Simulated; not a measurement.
# C3H5ClO: one molecule under many settings, part 2 of 2

Gaussian basis; the settings change from run to run.

## Step 9: SPW92/pcseg-2

Options: charge +1, multiplicity 2, density fitting with cc-pVTZ-jkfit.

Contents of in.yaml:

```yaml
crystal:
  periodic: [false, false, false]
  atoms:
    - {symbol: C, position_ang: [-0.886188, -0.578973, 0.540626]}
    - {symbol: C, position_ang: [0.502507, -0.137077, 0.167427]}
    - {symbol: Cl, position_ang: [1.427558, -1.443010, -0.641776]}
    - {symbol: C, position_ang: [0.539065, 1.049130, -0.773396]}
    - {symbol: O, position_ang: [-0.427775, 1.693416, -1.059890]}
    - {symbol: H, position_ang: [-1.411232, 0.249236, 1.020744]}
    - {symbol: H, position_ang: [-1.449894, -0.865527, -0.347388]}
    - {symbol: H, position_ang: [-0.847927, -1.423975, 1.227571]}
    - {symbol: H, position_ang: [1.094117, 0.124272, 1.050780]}
    - {symbol: H, position_ang: [1.542867, 1.281509, -1.181895]}
basis:
  gaussian: {orbitals: pcseg-2, fitting: {mean_field: cc-pVTZ-jkfit}}
total_charge: 1
magnetization: {spin_polarized: true, initial_magnetization: 1}
hamiltonian: {xc: {name: SPW92}}
output: {forces: true}
```

The run is started by

```bash
> dft run in.yaml --threads 4 --pin off --events-out ev --progress --plain --max-ram 10444MiB
```

The log of the run:

```text
Functional definition: SPW92
  name "SPW92"
  cite "Dirac, Proc. Camb. Phil. Soc. 26, 376 (1930) doi:10.1017/S0305004100016108"
  cite "Slater, Phys. Rev. 81, 385 (1951) doi:10.1103/PhysRev.81.385"
  cite "Perdew & Wang, Phys. Rev. B 45, 13244 (1992) doi:10.1103/PhysRevB.45.13244"
  exchange = slater_x
  correlation = pw_c
587 factors; integrals over basis functions are off by at most 9.3e-1 eV
mean field evaluation 1: about -17637.4149 eV, gradient 8.2e1 eV
mean field evaluation 2: about -17333.0718 eV, gradient 2.3e2 eV
mean field evaluation 4: about -17641.9704 eV, gradient 8.0e1 eV
mean field evaluation 8: about -17669.8335 eV, gradient 2.9e0 eV
mean field evaluation 16: about -17669.8802 eV, gradient 1.7e-3 eV
mean field evaluation 32: about -17669.6742 eV, gradient 2.6e0 eV
mean field -17669.88021133 eV, -649.3561206916 hartree, gradient 1.3e-5 eV, S^2 0.751779; 6 other end points of the search recorded, 0 dependent functions left out
the calculation of the forces begins
reference -17669.88024958 eV, -649.3561220971 hartree; 24, 23 occupied and 200, 201 virtual orbitals, 587 factors
Total energy: -17669.88024958 eV, -649.3561220971 hartree
Atom 0 at    -0.886188    -0.578973     0.540626 Å, force     0.616690     0.442725    -0.378603 eV/Å
Atom 1 at     0.502507    -0.137077     0.167427 Å, force    -0.984371    -2.231090    -0.015473 eV/Å
Atom 2 at     1.427558    -1.443010    -0.641776 Å, force    -0.385186     0.709827     0.339719 eV/Å
Atom 3 at     0.539065     1.049130    -0.773396 Å, force    -0.493044     1.234598    -0.590954 eV/Å
Atom 4 at    -0.427775     1.693416    -1.059890 Å, force     0.745450    -0.750442     0.401244 eV/Å
Atom 5 at    -1.411232     0.249236     1.020744 Å, force    -0.176502     0.284592     0.192354 eV/Å
Atom 6 at    -1.449894    -0.865527    -0.347388 Å, force    -0.242651    -0.185809    -0.225782 eV/Å
Atom 7 at    -0.847927    -1.423975     1.227571 Å, force     0.090142    -0.295489     0.204691 eV/Å
Atom 8 at     1.094117     0.124272     1.050780 Å, force     0.525233     0.565203     0.229622 eV/Å
Atom 9 at     1.542867     1.281509    -1.181895 Å, force     0.304239     0.225885    -0.156818 eV/Å
Dipole moment:     0.157818     0.279935     0.214364 e Å
```

Run time: 3.8 s. Hardware: 4 threads of Arm Neoverse V1, shared host; peak memory 0.43 GiB.

Largest force 2.439 eV/Å, ⟨S²⟩ 0.752.

## Step 10: B97M-V/cc-pVTZ

in.yaml: that of step 9 with these lines changed.

```diff
@@ -14,6 +14,3 @@
 basis:
-  gaussian: {orbitals: pcseg-2, fitting: {mean_field: cc-pVTZ-jkfit}}
-total_charge: 1
-magnetization: {spin_polarized: true, initial_magnetization: 1}
-hamiltonian: {xc: {name: SPW92}}
-output: {forces: true}
+  gaussian: {orbitals: cc-pVTZ}
+hamiltonian: {xc: {name: B97M-V}}
```

Launched as before.

The log of the run:

```text
Functional definition: B97M-V
  name "B97M-V"
  cite "Mardirossian & Head-Gordon, J. Chem. Phys. 142, 074111 (2015) doi:10.1063/1.4907719"
  cite "Becke, J. Chem. Phys. 107, 8554 (1997) doi:10.1063/1.475007"
  cite "Vydrov & Van Voorhis, J. Chem. Phys. 133, 244103 (2010) doi:10.1063/1.3521275"
  # Of w^i u^j: cxij and so on, Table III.
  parameter cx00 = 1.000
  parameter cx01 = 1.308
  parameter cx02 = 1.901
  parameter cx10 = 0.416
  parameter cx11 = 3.070
  parameter css00 = 1.000
  parameter css02 = -1.855
  parameter css10 = -5.668
  parameter css32 = -20.497
  parameter css42 = -20.364
  parameter cos00 = 1.000
  parameter cos01 = 1.573
  parameter cos03 = -6.298
  parameter cos10 = 2.535
  parameter cos32 = -6.427
  parameter b = 6.0
  parameter c = 0.01
  gx(w, u) = cx00 + cx01*u + cx02*u^2 + (cx10 + cx11*u)*w
  gss(w, u) = css00 + css02*u^2 + css10*w + (css32*w^3 + css42*w^4)*u^2
  gos(w, u) = cos00 + cos01*u + cos03*u^3 + cos10*w + cos32*w^3*u^2
  exchange = spin_sum(e_x_unif_s*gx(b97_w, b97_u_x))
  correlation = spin_sum(e_c_pw_mod_same_spin*gss(b97_w, b97_u_same))
      + integral(e_c_pw_mod_opposite_spin*gos(b97_w_opposite, b97_u_opposite)) + vv10(b, c)
1232 factors; their error is unknown
mean field evaluation 1: about -17752.5882 eV, gradient 6.1e1 eV
mean field evaluation 2: about -17737.6447 eV, gradient 1.0e2 eV
mean field evaluation 4: about -17760.5335 eV, gradient 9.6e0 eV
mean field evaluation 8: about -17760.7221 eV, gradient 3.2e-1 eV
mean field evaluation 16: about -17760.6889 eV, gradient 1.9e-4 eV
mean field -17760.68893574 eV, -652.6932797609 hartree, gradient 3.2e-5 eV, S^2 0.000000; 0 other end points of the search recorded, 0 dependent functions left out
reference -17760.68898615 eV, -652.6932816138 hartree; 24, 24 occupied and 200, 200 virtual orbitals, 1232 factors
Total energy: -17760.68898615 eV, -652.6932816138 hartree
```

Run time: 8 s. Hardware: 4 threads of Arm Neoverse V1, shared host; peak memory 0.35 GiB.

## Step 11: All runs side by side

| level | charge | multiplicity | geometry | functions | energy (eV) | time |
| --- | --- | --- | --- | --- | --- | --- |
| B2PLYP/def2-TZVP | 0 | 1 | shaken | 191 | -17754.714 | 55 s |
| r2SCANh/6-31++G** | 0 | 1 | relaxed | 129 | -17757.715 | 2.6 s |
| RPA/aug-cc-pVDZ | 0 | 1 | scaled | 164 | -17735.439 | 0.85 s |
| PBE-QIDH/6-31G* | 0 | 1 | relaxed | 89 | -17746.079 | 3.1 s |
| B3LYP5/def2-SVP | -1 | 2 | relaxed | 99 | -17748.178 | 4.1 s |
| rPW86-PBE/cc-pVDZ | 0 | 1 | relaxed | 99 | -17783.727 | 2.6 s |
| PBE0-DH/x2c-TZVPPall | 0 | 1 | relaxed | 236 | -17795.138 | 85 s |
| SPW92/pcseg-2 | 1 | 2 | relaxed | 224 | -17669.880 | 3.8 s |
| B97M-V/cc-pVTZ | 0 | 1 | relaxed | 224 | -17760.689 | 8 s |

## Step 12: What came out

What follows sums up all 2 parts.

| quantity | value |
| --- | --- |
| runs | 9 |
| quickest | RPA/aug-cc-pVDZ, 0.85 s |
| slowest | PBE0-DH/x2c-TZVPPall, 85 s |
| spread of total energies, same state and geometry | 49.1 eV |
| dipole, same state and geometry | 1.59 to 1.85 D |

**Reading.** Run time spans a factor of 100, from RPA/aug-cc-pVDZ to PBE0-DH/x2c-TZVPPall. The jobs differ in tasks and options as well as level. The totals spread over 49 eV; they can't be compared across methods or bases. Some of these runs are scalar-relativistic and others not, which shifts the totals of all-electron atoms past neon by several eV an atom and more; core potentials, where a basis has them, take the core out of the total altogether. At the PBE0-D4/def2-TZVP geometry and in the same state, the sound runs without point charges leave forces up to 1.93 eV/Å (rPW86-PBE/cc-pVDZ), against 7.7 eV/Å where the atoms were moved. At that geometry and state the dipole changes by 16 % between the lowest and highest value.
